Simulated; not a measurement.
**Equilibrium lattice constant a of some elemental solids other than molecular ones**

Method: r²SCAN+SOC (plane waves, PAW). References are measured values corrected to a static lattice or taken at low temperature (these still hold zero-point motion). The table is a random draw of 6 from 9 solids with such references.

Values in Å.

```tsv
solid	reference	r²SCAN+SOC	error (%)
fcc Pt	3.913	3.942	+0.74
bcc Ba	4.995	5.070	+1.50
bcc Cs	6.039	6.271	+3.84
grey tin (α-Sn)	6.477	?	?
bcc W	3.16	3.170	+0.32
fcc Ir	3.831	3.846	+0.39
```

Problem. Estimate the withheld r²SCAN+SOC value.

Solution. The errors of the other rows run from +0.32 % to +3.84 %, with a median of +0.74 %; carried to the reference 6.477 it gives 6.525 Å. The run gives 6.564 Å (+1.34 %); the row was picked among those where that median comes within half of the row's own error. Over these 6 solids the mean error is +1.36 %, the mean absolute error 1.36 % (median 1.04 %), and the worst case bcc Cs at +3.84 %; the value is above the reference in 6 of 6 cases. Over all 9 the mean error is +1.28 % and the mean absolute error 1.28 % (median 1.20 %).

All these references are brought to a static lattice.

Differences are worked out from the printed values.

The program's density-functional and Hartree–Fock values are scalar-relativistic unless marked +SOC, with PAW data made under PBE.

Not in this set, of the elemental solids other than molecular ones with a reference value in our tables and a result at some level: 20 for no value at r²SCAN+SOC (not run, a failed fit, an unstable or unbound cell, or a value held back for tests); 19 for a reference at room or unstated temperature; 4 for a high-temperature or high-pressure phase. These can be a level's worst cases. At least 1 more with a reference value is held back for tests. Layered and molecular crystals are counted apart. The metals Ce to Yb are counted apart.

References as tabulated in Mejia-Rodriguez and Trickey (2018), arXiv:1807.09216; Csonka et al. (2009), arXiv:0903.4037.
